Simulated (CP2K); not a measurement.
# C2H6O (dimethyl ether): GFN1-xTB

Aim: the energy change on altering one bond length of C2H6O (dimethyl ether) at GFN1-xTB, from 2 runs. 

The results are computed with CP2K 2026.2.

**Measured values to compare with.**

From NIST CCCBDB, for the gas: dipole moment 1.3 D.

The session ends by setting its results against them.

## Step 1: Starting point

C2H6O has 9 atoms, charge 0, and is taken as a singlet. SMILES: `COC`. The shape is that of a PBE0-D4/def2-TZVP optimisation.

Bond lengths: C1–O2 1.399 Å, O2–C3 1.399 Å, C1–H4 1.100 Å, C1–H5 1.090 Å, C1–H6 1.100 Å, C3–H7 1.100 Å, C3–H8 1.090 Å, C3–H9 1.100 Å. Some angles: C1–O2–C3 112.1°, O2–C1–H4 111.6°, O2–C1–H5 107.7°, O2–C1–H6 111.6°, O2–C3–H7 111.6°, O2–C3–H8 107.7°, O2–C3–H9 111.6°, H4–C1–H5 108.9°, H4–C1–H6 108.2°, H5–C1–H6 108.9°.

## Step 2: The energy at GFN1-xTB

job.inp reads:

```
&FORCE_EVAL
 METHOD QUICKSTEP
 &DFT
  &QS
   METHOD XTB
   EPS_DEFAULT 1.0E-10
   &XTB
    GFN_TYPE TBLITE
    &TBLITE
     METHOD GFN1
    &END
    CHECK_ATOMIC_CHARGES F
   &END
  &END
  &POISSON
   PERIODIC NONE
   POISSON_SOLVER ANALYTIC
  &END
  &SCF
   SCF_GUESS ATOMIC
   EPS_SCF 1.0E-06
   MAX_SCF 150
   ADDED_MOS 2
   &DIAGONALIZATION
    ALGORITHM STANDARD
   &END
   &MIXING
    METHOD DIRECT_P_MIXING
    ALPHA 0.4
   &END
   &SMEAR ON
    METHOD FERMI_DIRAC
    ELECTRONIC_TEMPERATURE [K] 300
   &END
  &END
  &PRINT
   &MOMENTS
    PERIODIC F
    REFERENCE COM
    MAX_MOMENT 1
   &END
   &MO ON
    ENERGIES T
    OCCUPATION_NUMBERS T
    NDIGITS 6
    &EACH
     QS_SCF 0
    &END
    ADD_LAST NUMERIC
   &END
   &HIRSHFELD OFF
   &END
  &END
 &END
 &SUBSYS
  &CELL
   ABC 12.7 13.2 13.1
   PERIODIC NONE
  &END
  &COORD
   C     -0.413190     0.872670    -0.645330
   O      0.563380    -0.127830    -0.595980
   C      0.479050    -0.887610     0.575660
   H     -1.427650     0.449000    -0.618190
   H     -0.283130     1.417120    -1.580990
   H     -0.312930     1.577090     0.193180
   H     -0.493490    -1.394000     0.659910
   H      1.266920    -1.640470     0.540090
   H      0.621040    -0.265980     1.471640
  &END
  &TOPOLOGY
   &CENTER_COORDINATES
   &END
  &END
 &END
&END

&GLOBAL
 PROJECT_NAME job
 RUN_TYPE ENERGY
 PRINT_LEVEL MEDIUM
&END
```

Started as:

```sh
OMP_NUM_THREADS=1 cp2k.psmp job.inp > job.out
```

Output, shortened:

```text
CP2K| version string:                                       CP2K version 2026.2
[...]
 GLOBAL| Method name                                                        CP2K
[...]
 GLOBAL| Run type                                                         ENERGY
[...]
  *** SCF run converged in     9 steps ***
[...]
 ENERGY| Total FORCE_EVAL ( QS ) energy [hartree]            -12.157472630288026
[...]
```

It took 0.92 s on 1 thread of Intel Xeon 6975P-C (Granite Rapids), shared host; peak memory 0.19 GiB.

## Step 3: The distorted shape

qs.inp reads:

```
&GLOBAL
  PROJECT_NAME qs
  RUN_TYPE ENERGY
  PRINT_LEVEL MEDIUM
&END GLOBAL
&FORCE_EVAL
  METHOD Quickstep
  &DFT
    ! Quickstep
    &QS
      METHOD XTB
      EPS_DEFAULT 1.0E-10
      &XTB
        GFN_TYPE TBLITE
        &TBLITE
          METHOD GFN1
        &END TBLITE
        CHECK_ATOMIC_CHARGES F
      &END XTB
    &END QS
    &POISSON
      PERIODIC NONE
      POISSON_SOLVER ANALYTIC
    &END POISSON
    ! self-consistent field
    &SCF
      SCF_GUESS ATOMIC
      EPS_SCF 1.0E-06
      MAX_SCF 150
      ADDED_MOS 2
      &DIAGONALIZATION
        ALGORITHM STANDARD
      &END DIAGONALIZATION
      &MIXING
        METHOD DIRECT_P_MIXING
        ALPHA 0.4
      &END MIXING
      &SMEAR ON
        METHOD FERMI_DIRAC
        ELECTRONIC_TEMPERATURE [K] 300
      &END SMEAR
    &END SCF
    ! extra output
    &PRINT
      &MOMENTS
        PERIODIC F
        REFERENCE COM
        MAX_MOMENT 1
      &END MOMENTS
      &MO ON
        ENERGIES T
        OCCUPATION_NUMBERS T
        NDIGITS 6
        &EACH
          QS_SCF 0
        &END EACH
        ADD_LAST NUMERIC
      &END MO
      &HIRSHFELD OFF
      &END HIRSHFELD
    &END PRINT
  &END DFT
  ! atoms, cell and kinds
  &SUBSYS
    ! box in angstrom
    &CELL
      ABC 12.7 13.8 13.1
      PERIODIC NONE
    &END CELL
    &COORD
      C     -0.493400     0.309118    -1.316157
      O      0.483170    -0.691382    -1.266807
      C      0.398840    -1.451162    -0.095167
      H     -1.507860    -0.114552    -1.289017
      H     -0.363340     0.853568    -2.251817
      H     -0.312930     1.577090     0.193180
      H     -0.573700    -1.957552    -0.010917
      H      1.186710    -2.204022    -0.130737
      H      0.540830    -0.829532     0.800813
    &END COORD
    &TOPOLOGY
      &CENTER_COORDINATES
      &END CENTER_COORDINATES
    &END TOPOLOGY
  &END SUBSYS
&END FORCE_EVAL
```

Started as:

```sh
OMP_NUM_THREADS=1 cp2k.psmp -i qs.inp -o qs.out
```

Output, shortened:

```text
CP2K| version string:                                       CP2K version 2026.2
[...]
 GLOBAL| Method name                                                        CP2K
[...]
 GLOBAL| Run type                                                         ENERGY
[...]
  *** SCF run converged in    13 steps ***
[...]
 ENERGY| Total FORCE_EVAL ( QS ) energy [hartree]            -12.037989236646478
[...]
```

It took 0.96 s on 1 thread of Intel Xeon 6975P-C (Granite Rapids), shared host; peak memory 0.19 GiB.

## Step 4: What came out

At GFN1-xTB:

| quantity | value |
| --- | --- |
| first shape: total energy | -12.15747 Eh |
| first shape: dipole moment (from atomic charges alone) | 1.62 D |
| first shape: HOMO energy | -12.02 eV |
| first shape: LUMO energy | -3.69 eV |
| first shape: HOMO–LUMO gap | 8.33 eV |
| first shape: dispersion energy | -4.52 kJ/mol |
| distorted shape: total energy | -12.03799 Eh |
| distorted shape: dipole moment (from atomic charges alone) | 1.35 D |
| distorted shape: HOMO energy | -11.54 eV |
| distorted shape: LUMO energy | -8.13 eV |
| distorted shape: HOMO–LUMO gap | 3.42 eV |
| distorted shape: dispersion energy | -5.11 kJ/mol |
| energy change with the C1–H6 bond stretched from 1.100 to 1.980 Å | 3.251 eV |

**Reading.** One bond (distorted shape) is far stretched, which a spin-restricted single reference describes badly. With the C1–H6 bond stretched from 1.100 to 1.980 Å the energy rises by 3.25 eV (314 kJ/mol). The first shape isn't relaxed at this level, so the change isn't measured from a minimum. A restricted reference can't describe the breaking bond well at this length. The measured dipole moment is 1.30 D (NIST CCCBDB); the computed value is 0.32 D (25 %) too high.
